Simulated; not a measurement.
**Be₂H₂ (singlet): the correlation ladder, cc-pVDZ**

Aim: climb from Hartree-Fock through coupled cluster and multireference methods for Be₂H₂ (singlet) at one geometry and basis, and see what each rung misses.

The runs use an electronic-structure code, Gaussian basis; cc-pVDZ, core rule «outside noble gas», up to 2 orbitals frozen.

To be run: UHF; CCSD(T) on RHF; BCCD(T) on RHF; CISD; CCSDT(Q) on RHF; CASSCF and MRCISD+Q, 6 electrons in 10 orbitals; CASSCF and NEVPT2, 6 electrons in 10 orbitals; Full CI.

14 further runs of the same task are left out: 4 for a known fault of the program, 2 that didn't finish, 8 set aside as unsound or not needed. Runs told in other sessions of the task aren't counted.

## (1) What is computed

The geometry is a PBE0/def2-TZVP stationary point (not a proven minimum).

4 atoms, charge 0, spin multiplicity 1.

Atoms are counted from 1 here; the program's logs count them from 0.

Bond lengths: Be1–H3 1.348 Å, Be2–H4 1.348 Å.

In the tables R marks a restricted determinant and U an unrestricted one; 'valence' is the active space of 6 electrons in 10 orbitals; energies count from the table's Hartree-Fock row.

## (2) UHF

File in.yaml:

```yaml
crystal:
  periodic: [false, false, false]
  atoms:
    - {symbol: Be, position_ang: [0.000000, 0.000000, 1.052730]}
    - {symbol: Be, position_ang: [0.000000, 0.000000, -1.052730]}
    - {symbol: H, position_ang: [0.000000, 0.000000, 2.400248]}
    - {symbol: H, position_ang: [0.000000, 0.000000, -2.400248]}
basis:
  gaussian: {orbitals: cc-pVDZ}
magnetization: {spin_polarized: true, initial_magnetization: 0}
hamiltonian: {xc: hf}
output: {orbitals: {seedname: orbitals}}
```

Command:

```console
$ dft run in.yaml --threads 1 --pin off --events-out ev --progress --plain --max-ram 2393MiB
```

The log of the run:

```text
Functional definition: HF
  name "HF"
  cite "Fock, Z. Phys. 61, 126 (1930) doi:10.1007/BF01340294"
  parent pbe
  exchange = exact_x
  correlation = 0
428 factors; their error is unknown
mean field evaluation 1: about -825.9255 eV, gradient 7.4e0 eV
mean field evaluation 2: about -826.6859 eV, gradient 2.1e0 eV
mean field evaluation 4: about -826.7534 eV, gradient 2.1e-1 eV
mean field evaluation 8: about -826.7378 eV, gradient 1.8e-5 eV
mean field evaluation 16: about -826.4839 eV, gradient 1.5e0 eV
mean field evaluation 32: about -825.5761 eV, gradient 4.6e0 eV
mean field -826.73781618 eV, -30.3820543616 hartree, gradient 1.1e-5 eV, S^2 0.000000; 0 other end points of the search recorded, 0 dependent functions left out
reference -826.73781618 eV, -30.3820543616 hartree; 5, 5 occupied and 33, 33 virtual orbitals, 428 factors
Total energy: -826.73781618 eV, -30.3820543616 hartree
```

It took 0.24 s on 1 thread of Arm Neoverse N1, shared host.

From the report: ⟨S²⟩ of the determinant 0.000 (pure singlet: 0.00).

The unrestricted search falls back on the restricted solution.

## (3) CCSD(T) on RHF

in.yaml, as its differences from that of step 2:

```diff
@@ -9,4 +9,3 @@
   gaussian: {orbitals: cc-pVDZ}
-magnetization: {spin_polarized: true, initial_magnetization: 0}
-hamiltonian: {xc: hf}
-output: {orbitals: {seedname: orbitals}}
+magnetization: {spin_polarized: false}
+correlation: {method: ccsd_t, electrons: outside_noble_gas}
```

Same command.

The log of the run, shortened:

```text
Functional definition: HF
  name "HF"
  cite "Fock, Z. Phys. 61, 126 (1930) doi:10.1007/BF01340294"
  parent pbe
[...]
344 factors; integrals over basis functions are off by at most 1.4e-3 eV
[...]
mean field -826.73775492 eV, -30.3820521105 hartree, gradient 2.0e-6 eV, S^2 0.000000; 0 other end points of the search recorded, 0 dependent functions left out
2 core orbitals not correlated: weight in the atoms' cores, before any rotation towards them, 1.000 or more for the frozen orbitals, at most 0.000 for the correlated occupied ones
reference -826.73775492 eV, -30.3820521105 hartree; 3, 3 occupied and 33, 33 virtual orbitals, 344 factors
second order -2.13714438 eV of doubles, -0.00000000 eV of singles
cycle   1  -2.66305042 eV  change   -5.3e-1 eV  update   6.2e-2
[...]
cycle  10  -2.90218822 eV  change   -3.3e-7 eV  update   1.6e-6
perturbative correction -0.03725307 eV, -0.0013690250 hartree
Total energy: -829.67719621 eV, -30.4900745853 hartree
```

Wall time 0.33 s (1 thread of Arm Neoverse N1, shared host).

From the report: correlation -2.9394 eV; T1 0.007; largest double amplitude 0.06.

## (4) BCCD(T) on RHF

in.yaml, as its differences from that of step 3:

```diff
@@ -10,2 +10,2 @@
 magnetization: {spin_polarized: false}
-correlation: {method: ccsd_t, electrons: outside_noble_gas}
+correlation: {method: bccd_t, electrons: outside_noble_gas}
```

Launched as before.

The log of the run, shortened:

```text
Functional definition: HF
  name "HF"
  cite "Fock, Z. Phys. 61, 126 (1930) doi:10.1007/BF01340294"
  parent pbe
[...]
344 factors; integrals over basis functions are off by at most 1.4e-3 eV
[...]
mean field -826.73775492 eV, -30.3820521105 hartree, gradient 2.0e-6 eV, S^2 0.000000; 0 other end points of the search recorded, 0 dependent functions left out
2 core orbitals not correlated: weight in the atoms' cores, before any rotation towards them, 1.000 or more for the frozen orbitals, at most 0.000 for the correlated occupied ones
reference -826.73775492 eV, -30.3820521105 hartree; 3, 3 occupied and 33, 33 virtual orbitals, 344 factors
second order -2.13714438 eV of doubles, -0.00000000 eV of singles
cycle   1  -2.66505451 eV  change   -5.3e-1 eV  update   6.2e-2
[...]
cycle  10  -2.90202820 eV  change   -3.6e-7 eV  update   1.5e-6
perturbative correction -0.03759670 eV, -0.0013816532 hartree
Total energy: -829.67737982 eV, -30.4900813330 hartree
```

Wall time 0.45 s (1 thread of Arm Neoverse N1, shared host).

From the report: correlation -2.9396 eV; largest double amplitude 0.06.

## (5) CISD

in.yaml, as its differences from that of step 4:

```diff
@@ -9,3 +9,2 @@
   gaussian: {orbitals: cc-pVDZ}
-magnetization: {spin_polarized: false}
-correlation: {method: bccd_t, electrons: outside_noble_gas}
+correlation: {active_space: {ras: {orbitals: [3, 0, 33], electrons: 6, max_holes: 2, max_particles: 2}, fixed_orbitals: true}}
```

Launched as before.

The log of the run:

```text
Functional definition: HF
  name "HF"
  cite "Fock, Z. Phys. 61, 126 (1930) doi:10.1007/BF01340294"
  parent pbe
  exchange = exact_x
  correlation = 0
344 factors; integrals over basis functions are off by at most 1.4e-3 eV
mean field evaluation 1: about -825.8117 eV, gradient 1.1e1 eV
mean field evaluation 2: about -825.8746 eV, gradient 1.1e1 eV
mean field evaluation 4: about -826.7386 eV, gradient 3.1e-1 eV
mean field evaluation 8: about -826.7378 eV, gradient 2.2e-3 eV
mean field -826.73775492 eV, -30.3820521105 hartree, gradient 2.0e-6 eV, S^2 0.000000; 0 other end points of the search recorded, 0 dependent functions left out
reference -826.73775492 eV, -30.3820521105 hartree; 5, 5 occupied and 33, 33 virtual orbitals, 344 factors
state -829.50584855 eV, -30.4837776748 hartree
Total energy: -829.50584855 eV, -30.4837776748 hartree
```

Run time: 1.6 s. Hardware: 1 thread of Arm Neoverse N1, shared host.

From the report: 2,154 determinants.

## (6) CCSDT(Q) on RHF

in.yaml, as its differences from that of step 5:

```diff
@@ -9,2 +9,3 @@
   gaussian: {orbitals: cc-pVDZ}
-correlation: {active_space: {ras: {orbitals: [3, 0, 33], electrons: 6, max_holes: 2, max_particles: 2}, fixed_orbitals: true}}
+magnetization: {spin_polarized: false}
+correlation: {method: ccsdt_q, electrons: outside_noble_gas}
```

The command is unchanged.

The log of the run, shortened:

```text
Functional definition: HF
  name "HF"
  cite "Fock, Z. Phys. 61, 126 (1930) doi:10.1007/BF01340294"
  parent pbe
[...]
650 factors; integrals over basis functions are off by at most 2.1e-7 eV
[...]
mean field -826.73780678 eV, -30.3820540163 hartree, gradient 1.9e-6 eV, S^2 0.000000; 0 other end points of the search recorded, 0 dependent functions left out
2 core orbitals not correlated: weight in the atoms' cores, before any rotation towards them, 1.000 or more for the frozen orbitals, at most 0.000 for the correlated occupied ones
reference -826.73780678 eV, -30.3820540163 hartree; 3, 3 occupied and 33, 33 virtual orbitals, 650 factors
second order -2.13717717 eV of doubles, -0.00000000 eV of singles
cycle   1  -2.66305810 eV  change   -5.3e-1 eV  update   6.4e-2
[...]
cycle  12  -2.95210705 eV  change   -2.8e-7 eV  update   7.4e-7
perturbative correction -0.00120170 eV, -0.0000441617 hartree
Total energy: -829.69111554 eV, -30.4905861111 hartree
```

Run time: 2.3 s. Hardware: 1 thread of Arm Neoverse N1, shared host.

From the report: correlation -2.9533 eV; T1 0.008; largest double amplitude 0.06.

## (7) CASSCF and MRCISD+Q, 6 electrons in 10 orbitals

in.yaml, as its differences from that of step 6:

```diff
@@ -9,3 +9,2 @@
   gaussian: {orbitals: cc-pVDZ}
-magnetization: {spin_polarized: false}
-correlation: {method: ccsdt_q, electrons: outside_noble_gas}
+correlation: {method: fic_mrcisd_q, electrons: outside_noble_gas, active_space: {window: {electrons: 6, orbitals: 10}, shells: [{species: Be, l: s, shell: 2}, {species: Be, l: p, shell: 2}, {species: H, l: s, shell: 1}]}}
```

Launched as before.

The log of the run, shortened:

```text
Functional definition: HF
  name "HF"
  cite "Fock, Z. Phys. 61, 126 (1930) doi:10.1007/BF01340294"
  parent pbe
[...]
650 factors; integrals over basis functions are off by at most 2.1e-7 eV
[...]
mean field -826.73780678 eV, -30.3820540163 hartree, gradient 1.9e-6 eV, S^2 0.000000; 0 other end points of the search recorded, 0 dependent functions left out
reference -826.73780678 eV, -30.3820540163 hartree; 5, 5 occupied and 33, 33 virtual orbitals, 650 factors
state -828.42197051 eV, -30.4439458918 hartree
contracted CI cycle   1: correlation 0.00000000 eV, 0.0000000000 hartree, residual 8.20e0 eV
contracted CI cycle   2: correlation -1.12344931 eV, -0.0412860006 hartree, residual 2.43e0 eV
contracted CI cycle   3: correlation -1.21318445 eV, -0.0445837062 hartree, residual 7.10e-1 eV
contracted CI cycle   4: correlation -1.22020113 eV, -0.0448415646 hartree, residual 2.00e-1 eV
contracted CI cycle   5: correlation -1.22084148 eV, -0.0448650970 hartree, residual 5.67e-2 eV
contracted CI cycle   6: correlation -1.22089147 eV, -0.0448669340 hartree, residual 1.71e-2 eV
contracted CI cycle   7: correlation -1.22089557 eV, -0.0448670848 hartree, residual 4.48e-3 eV
contracted CI cycle   8: correlation -1.22089585 eV, -0.0448670950 hartree, residual 1.23e-3 eV
contracted CI cycle   9: correlation -1.22089587 eV, -0.0448670958 hartree, residual 3.68e-4 eV
state -828.42197051 eV, -30.4439458918 hartree; corrected -829.67733790 eV, -30.4900797924 hartree
Total energy: -829.67733790 eV, -30.4900797924 hartree
Checks for a lower state left out: starts, orbital_swaps
```

Wall time 12 s (1 thread of Arm Neoverse N1, shared host); peak memory 0.53 GiB.

From the report: 1,824 determinants; active occupations 1.98, 1.98, 1.91, 0.04, 0.04, 0.02, 0.02, 0.01, 0.00, 0.00.

## (8) CASSCF and NEVPT2, 6 electrons in 10 orbitals

File in.yaml:

```yaml
crystal:
  periodic: [false, false, false]
  atoms:
    - {symbol: Be, position_ang: [0.000000, 0.000000, 1.052730]}
    - {symbol: Be, position_ang: [0.000000, 0.000000, -1.052730]}
    - {symbol: H, position_ang: [0.000000, 0.000000, 2.400248]}
    - {symbol: H, position_ang: [0.000000, 0.000000, -2.400248]}
basis:
  gaussian: {orbitals: cc-pVDZ}
correlation: {method: sc_nevpt2, electrons: outside_noble_gas, active_space: {window: {electrons: 6, orbitals: 10}, shells: [{species: Be, l: s, shell: 2}, {species: Be, l: p, shell: 2}, {species: H, l: s, shell: 1}]}}
```

The command is unchanged.

The log of the run:

```text
Functional definition: HF
  name "HF"
  cite "Fock, Z. Phys. 61, 126 (1930) doi:10.1007/BF01340294"
  parent pbe
  exchange = exact_x
  correlation = 0
650 factors; integrals over basis functions are off by at most 2.1e-7 eV
mean field evaluation 1: about -825.8235 eV, gradient 1.1e1 eV
mean field evaluation 2: about -825.8800 eV, gradient 1.1e1 eV
mean field evaluation 4: about -826.7374 eV, gradient 3.1e-1 eV
mean field evaluation 8: about -826.7378 eV, gradient 2.1e-3 eV
mean field -826.73780678 eV, -30.3820540163 hartree, gradient 1.9e-6 eV, S^2 0.000000; 0 other end points of the search recorded, 0 dependent functions left out
reference -826.73780678 eV, -30.3820540163 hartree; 5, 5 occupied and 33, 33 virtual orbitals, 650 factors
state -828.42197051 eV, -30.4439458918 hartree
state -828.42197051 eV, -30.4439458918 hartree; corrected -829.30548772 eV, -30.4764145504 hartree
Total energy: -829.30548772 eV, -30.4764145504 hartree
Checks for a lower state left out: starts, orbital_swaps
```

Run time: 7 s. Hardware: 1 thread of Arm Neoverse N1, shared host.

From the report: 1,824 determinants; active occupations 1.98, 1.98, 1.91, 0.04, 0.04, 0.02, 0.02, 0.01, 0.00, 0.00.

## (9) Full CI

File in.yaml:

```yaml
crystal:
  periodic: [false, false, false]
  atoms:
    - {symbol: Be, position_ang: [0.000000, 0.000000, 1.052730]}
    - {symbol: Be, position_ang: [0.000000, 0.000000, -1.052730]}
    - {symbol: H, position_ang: [0.000000, 0.000000, 2.400248]}
    - {symbol: H, position_ang: [0.000000, 0.000000, -2.400248]}
basis:
  gaussian: {orbitals: cc-pVDZ}
correlation: {method: fci, electrons: outside_noble_gas}
```

Same command.

The log of the run:

```text
Functional definition: HF
  name "HF"
  cite "Fock, Z. Phys. 61, 126 (1930) doi:10.1007/BF01340294"
  parent pbe
  exchange = exact_x
  correlation = 0
650 factors; integrals over basis functions are off by at most 2.1e-7 eV
mean field evaluation 1: about -825.8235 eV, gradient 1.1e1 eV
mean field evaluation 2: about -825.8800 eV, gradient 1.1e1 eV
mean field evaluation 4: about -826.7374 eV, gradient 3.1e-1 eV
mean field evaluation 8: about -826.7378 eV, gradient 2.1e-3 eV
mean field -826.73780678 eV, -30.3820540163 hartree, gradient 1.9e-6 eV, S^2 0.000000; 0 other end points of the search recorded, 0 dependent functions left out
2 core orbitals not correlated: weight in the atoms' cores, before any rotation towards them, 1.000 or more for the frozen orbitals, at most 0.000 for the correlated occupied ones
reference -826.73780678 eV, -30.3820540163 hartree; 3, 3 occupied and 33, 33 virtual orbitals, 650 factors
state -829.69153003 eV, -30.4906013433 hartree
Total energy: -829.69153003 eV, -30.4906013433 hartree
```

Wall time 54 s (1 thread of Arm Neoverse N1, shared host); peak memory 0.63 GiB.

From the report: 6,412,900 determinants, symmetry Ag.

## (10) Natural occupations

Natural occupations of the FCI state about the gap (report; correlated orbitals 1 to 10): 1.956, 1.954, 1.905, 0.037, 0.037, 0.021, 0.018, 0.011, 0.011, 0.009. The count of effectively unpaired electrons, Σ n²(2 − n)², is 0.06; a single determinant of this spin has 0.

## (11) All levels against the top one

The yardstick is full CI for this spin, exact in this basis with these frozen cores. Rows without a time are mean-field rows or come out of runs for another level: lower rungs of the coupled-cluster runs, CASSCF and MRCISD of the multireference runs, or the Hartree-Fock search.

Differences are taken before rounding.

| method | energy from the lowest RHF (kJ/mol) | from FCI (kJ/mol) | time |
| --- | --- | --- | --- |
| RHF | 0.0 | +285.0 |  |
| RMP2 | -206.2 | +78.8 |  |
| CISD | -267.1 | +17.9 | 1.6 s |
| RCCSD | -280.0 | +5.0 |  |
| RCCSD(T) | -283.6 | +1.4 | 0.33 s |
| BCCD(T) | -283.6 | +1.4 | 0.45 s |
| RCCSDT | -284.8 | +0.2 |  |
| RCCSDT(Q) | -285.0 | 0.0 | 2.3 s |
| CASSCF valence | -162.5 | +122.5 |  |
| NEVPT2 valence | -247.7 | +37.2 | 7 s |
| MRCISD valence | -280.3 | +4.7 |  |
| MRCISD+Q valence | -283.6 | +1.4 | 12 s |
| FCI | -285.0 | 0 | 54 s |

Among the levels timed on like hardware and quicker than the yardstick, those that no quicker one beats, quickest first: RCCSD(T) (0.33 s, +1.4 kJ/mol); BCCD(T) (0.45 s, +1.4 kJ/mol); RCCSDT(Q) (2.3 s, 0.0 kJ/mol).

With the free atoms at the same levels and basis (separate runs), the atomisation energy is 7.030 eV at FCI, 7.016 eV at RCCSD(T), 6.484 eV at RHF.

## (12) Results

| quantity | value |
| --- | --- |
| FCI from the RHF energy | -2.9538 eV |
| RMP2 from FCI | +78.8 kJ/mol |
| RCCSD from FCI | +5.0 kJ/mol |
| RCCSD(T) from FCI | +1.4 kJ/mol |
| RCCSDT(Q) from FCI | 0.0 kJ/mol |
| NEVPT2 valence from FCI | +37.2 kJ/mol |
| MRCISD+Q valence from FCI | +1.4 kJ/mol |
| levels within 1 kcal/mol (43 meV) | RCCSD(T), BCCD(T), RCCSDT, RCCSDT(Q), MRCISD+Q valence |
| T1 diagnostic | 0.007 |
| effectively unpaired electrons | 0.06 |

RCCSD(T) lands +1.4 kJ/mol from the yardstick (0.5 % of the correlation energy). One determinant dominates. Of the multireference levels listed MRCISD+Q valence comes nearest in total energy (+1.4 kJ/mol), which doesn't show that its space is the better one. These misses are within one basis, not against nature.

RCCSDT(Q) reaches 0.0 kJ/mol from the reference in 2.3 s, where FCI took 54 s; the quickest level in the cost chart, RCCSD(T), takes 0.33 s and misses by 1.4 kJ/mol.
